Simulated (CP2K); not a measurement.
# CS (SMILES [C-]#[S+]) at B3LYP/6-31G(d) (spherical functions)

What is the vertical singlet–triplet gap of CS at B3LYP/6-31G* (spherical functions)? 

Program for the calculation: CP2K 2026.2.

8 further runs of the same task are left out: 7 that didn't finish, 1 set aside as unsound or not needed.

**Measured values to compare with.**

From NIST CCCBDB, for the gas: dipole moment 1.98 D.

The results are compared with them further down.

## (1) The molecule

CS has 2 atoms, charge 0, and is taken as a singlet. SMILES: `[C-]#[S+]`. The bond length is the measured one.

Bond lengths: C1–S2 1.535 Å.

## (2) The energy at B3LYP/6-31G(d) (spherical functions)

Input file run.inp:

```
&GLOBAL
   PROJECT run
   RUN_TYPE ENERGY
   PRINT_LEVEL MEDIUM
&END

&FORCE_EVAL
   METHOD QS
   &DFT
      BASIS_SET_FILE_NAME ./6_31gs.basis
      POTENTIAL_FILE_NAME POTENTIAL
      &QS
         METHOD GAPW
         EPS_DEFAULT 1.0E-10
      &END
      &MGRID
         CUTOFF 280
         REL_CUTOFF 50
         NGRIDS 4
      &END
      &POISSON
         PERIODIC NONE
         POISSON_SOLVER MULTIPOLE
      &END
      &SCF
         SCF_GUESS ATOMIC
         EPS_SCF 1.0E-07
         MAX_SCF 150
         ADDED_MOS 3
         &DIAGONALIZATION
            ALGORITHM STANDARD
         &END
         &MIXING
            METHOD DIRECT_P_MIXING
            ALPHA 0.4
         &END
      &END
      &XC
         &XC_FUNCTIONAL
            &HYB_GGA_XC_B3LYP
            &END
         &END
         &HF
            FRACTION 0.2
            &SCREENING
               EPS_SCHWARZ 1.0E-10
            &END
            &MEMORY
               MAX_MEMORY 1050
            &END
         &END
      &END
      &PRINT
         &MOMENTS
            PERIODIC F
            REFERENCE COM
            MAX_MOMENT 1
         &END
         &MO ON
            ENERGIES T
            OCCUPATION_NUMBERS T
            NDIGITS 6
            &EACH
               QS_SCF 0
            &END
            ADD_LAST NUMERIC
         &END
         &LOWDIN ON
         &END
         &HIRSHFELD OFF
         &END
      &END
   &END
   &SUBSYS
      &CELL
         ABC 7 7 8.5
         PERIODIC NONE
      &END
      &COORD
         C      0.000000     0.000000     0.000000
         S      0.000000     0.000000     1.534941
      &END
      &TOPOLOGY
         &CENTER_COORDINATES
         &END
      &END
      &KIND C
         BASIS_SET 6-31Gs
         POTENTIAL ALL
         LEBEDEV_GRID 194
         RADIAL_GRID 100
      &END
      &KIND S
         BASIS_SET 6-31Gs
         POTENTIAL ALL
         LEBEDEV_GRID 194
         RADIAL_GRID 100
      &END
   &END
&END
```

The run is started by

```sh
$ OMP_NUM_THREADS=1 cp2k.psmp -i run.inp > run.out 2>&1
```

The log of the run:

```text
CP2K| version string:                                       CP2K version 2026.2
[...]
 GLOBAL| Method name                                                        CP2K
[...]
 GLOBAL| Run type                                                         ENERGY
[...]
 DFT| Spin restricted Kohn-Sham (RKS) calculation                            RKS
 DFT| Multiplicity                                                             1
[...]
 DFT| Charge                                                                   0
[...]
 FUNCTIONAL| HYB_GGA_XC_B3LYP:
[...]
 QS| Method:                                                                GAPW
[...]
 QS| Density cutoff [a.u.]:                                                140.0
[...]
 QS| Relative density cutoff [a.u.]:                                        25.0
[...]
                             - Atoms:                                          2
[...]
                             - Spherical basis functions:                     32
[...]
 Number of electrons:                                                         22
[...]
     1 P_Mix/Diag. 0.40E+00    1.6     0.50256290      -436.3863049100 -4.36E+02
[...]
    13 DIIS/Diag.  0.53E-07    0.6     0.00000003      -436.2051047056 -2.84E-13
  *** SCF run converged in    13 steps ***
[...]
  Overlap energy of the core charge distribution:               0.00000357317980
  Self energy of the core charge distribution:               -201.05623874789126
  Core Hamiltonian energy:                                   -236.00964800372284
  Hartree energy:                                              34.05494333820894
  Exchange-correlation energy:                                 -3.70601204421797
  Hartree-Fock Exchange energy:                                -6.01942673837749
[...]
                     Mulliken Population Analysis
 #  Atom  Element  Kind  Atomic population                           Net charge
       1     C        1          6.088838                             -0.088838
       2     S        2         15.911162                              0.088838
 # Total charge                             22.000000                 -0.000000
[...]
  Dipole moment [Debye]
    X=  0.4485058E-11 Y=  0.4534895E-11 Z=  0.1586007E+01  Total=      1.5860071
 ENERGY| Total FORCE_EVAL ( QS ) energy [hartree]           -436.205104705559961
[...]
```

Run time: 9.9 s. Hardware: 1 thread of Arm Neoverse V1, shared host; peak memory 0.33 GiB.

## (3) The triplet

Input file molecule.xyz:

```xyz
2

C      0.000000     0.000000     0.000000
S      0.000000     0.000000     1.534941
```

Input file mol.inp:

```
&GLOBAL
  PROJECT mol
  RUN_TYPE ENERGY
  PRINT_LEVEL MEDIUM
&END GLOBAL

&FORCE_EVAL
  METHOD Quickstep
  &DFT
    BASIS_SET_FILE_NAME ./6_31gs.basis
    POTENTIAL_FILE_NAME POTENTIAL
    CHARGE 0
    MULTIPLICITY 3
    UNRESTRICTED_KOHN_SHAM T
    &QS
      METHOD GAPW
      EPS_DEFAULT 1.0E-10
    &END QS
    &MGRID
      CUTOFF 280
      REL_CUTOFF 50
      NGRIDS 4
    &END MGRID
    &POISSON
      PERIODIC NONE
      POISSON_SOLVER MULTIPOLE
    &END POISSON
    &SCF
      SCF_GUESS ATOMIC
      EPS_SCF 1.0E-07
      MAX_SCF 150
      ADDED_MOS 3
      &DIAGONALIZATION
        ALGORITHM STANDARD
      &END DIAGONALIZATION
      &MIXING
        METHOD DIRECT_P_MIXING
        ALPHA 0.4
      &END MIXING
    &END SCF
    &XC
      &XC_FUNCTIONAL
        &HYB_GGA_XC_B3LYP
        &END HYB_GGA_XC_B3LYP
      &END XC_FUNCTIONAL
      &HF
        FRACTION 0.2
        &SCREENING
          EPS_SCHWARZ 1.0E-10
          SCREEN_ON_INITIAL_P F
        &END SCREENING
        &INTERACTION_POTENTIAL
          POTENTIAL_TYPE COULOMB
        &END INTERACTION_POTENTIAL
        &MEMORY
          MAX_MEMORY 1050
        &END MEMORY
      &END HF
    &END XC
    &PRINT
      &MOMENTS
        PERIODIC F
        REFERENCE COM
        MAX_MOMENT 1
      &END MOMENTS
      &MO ON
        ENERGIES T
        OCCUPATION_NUMBERS T
        NDIGITS 6
        &EACH
          QS_SCF 0
        &END EACH
        ADD_LAST NUMERIC
      &END MO
      &LOWDIN ON
      &END LOWDIN
      &HIRSHFELD OFF
      &END HIRSHFELD
    &END PRINT
  &END DFT
  &SUBSYS
    &CELL
      ABC [angstrom] 7 7 8.5
      PERIODIC NONE
    &END CELL
    &TOPOLOGY
      COORD_FILE_NAME molecule.xyz
      COORD_FILE_FORMAT XYZ
      &CENTER_COORDINATES
      &END CENTER_COORDINATES
    &END TOPOLOGY
    &KIND C
      BASIS_SET 6-31Gs
      POTENTIAL ALL
      LEBEDEV_GRID 194
      RADIAL_GRID 100
    &END KIND
    &KIND S
      BASIS_SET 6-31Gs
      POTENTIAL ALL
      LEBEDEV_GRID 194
      RADIAL_GRID 100
    &END KIND
  &END SUBSYS
&END FORCE_EVAL
```

The run is started by

```sh
$ OMP_NUM_THREADS=1 cp2k.psmp -i mol.inp > mol.out 2>&1
```

The log of the run:

```text
CP2K| version string:                                       CP2K version 2026.2
[...]
 GLOBAL| Method name                                                        CP2K
[...]
 GLOBAL| Run type                                                         ENERGY
[...]
 DFT| Spin unrestricted (spin-polarized) Kohn-Sham calculation               UKS
 DFT| Multiplicity                                                             3
[...]
 DFT| Charge                                                                   0
[...]
 FUNCTIONAL| HYB_GGA_XC_B3LYP:
[...]
 QS| Method:                                                                GAPW
[...]
 QS| Density cutoff [a.u.]:                                                140.0
[...]
 QS| Relative density cutoff [a.u.]:                                        25.0
[...]
                             - Atoms:                                          2
[...]
                             - Spherical basis functions:                     32
[...]
 Number of electrons:                                                         12
[...]
     1 P_Mix/Diag. 0.40E+00    2.1     0.25588688      -436.4717852724 -4.36E+02
[...]
    22 DIIS/Diag.  0.14E-06    1.1     0.00000006      -436.0817707241  0.00E+00
  *** SCF run converged in    22 steps ***
[...]
  Overlap energy of the core charge distribution:               0.00000357317980
  Self energy of the core charge distribution:               -201.05623874789126
  Core Hamiltonian energy:                                   -235.79756137014749
  Hartree energy:                                              34.00299865741149
  Exchange-correlation energy:                                 -3.73258975255465
  Hartree-Fock Exchange energy:                                -6.03159973496113
[...]
  Ideal and single determinant S**2 :                    2.000000       2.020841
[...]
                     Mulliken Population Analysis
 #  Atom  Element  Kind  Atomic population (alpha,beta) Net charge  Spin moment
       1     C        1         3.878773     2.196517    -0.075290     1.682257
       2     S        2         8.121227     7.803483     0.075290     0.317743
 # Total charge and spin       12.000000    10.000000    -0.000000     2.000000
[...]
  Dipole moment [Debye]
    X= -0.2109377E-10 Y= -0.2108403E-10 Z= -0.1770779E+00  Total=      0.1770779
 ENERGY| Total FORCE_EVAL ( QS ) energy [hartree]           -436.081770724124510
[...]
```

It took 27 s on 1 thread of Arm Neoverse V1, shared host; peak memory 0.38 GiB.

## (4) What came out

Level: B3LYP/6-31G* (spherical functions).

```
                                        quantity          value
                           singlet: total energy  -436.20510 Eh
                          singlet: dipole moment         1.59 D
                            singlet: HOMO energy       -8.31 eV
                            singlet: LUMO energy       -2.12 eV
                          singlet: HOMO–LUMO gap        6.20 eV
                           triplet: total energy  -436.08177 Eh
                          triplet: dipole moment         0.18 D
     triplet: HOMO energy (highest over α and β)       -4.77 eV
                                   triplet: ⟨S²⟩          2.021
vertical energy of the triplet above the singlet       3.356 eV
```

What this shows: At this shape the triplet lies 3.36 eV (324 kJ/mol) above the singlet. At B3LYP/6-31G*: The measured dipole moment is 1.98 D (NIST CCCBDB); the computed value is 0.39 D (20 %) too low.
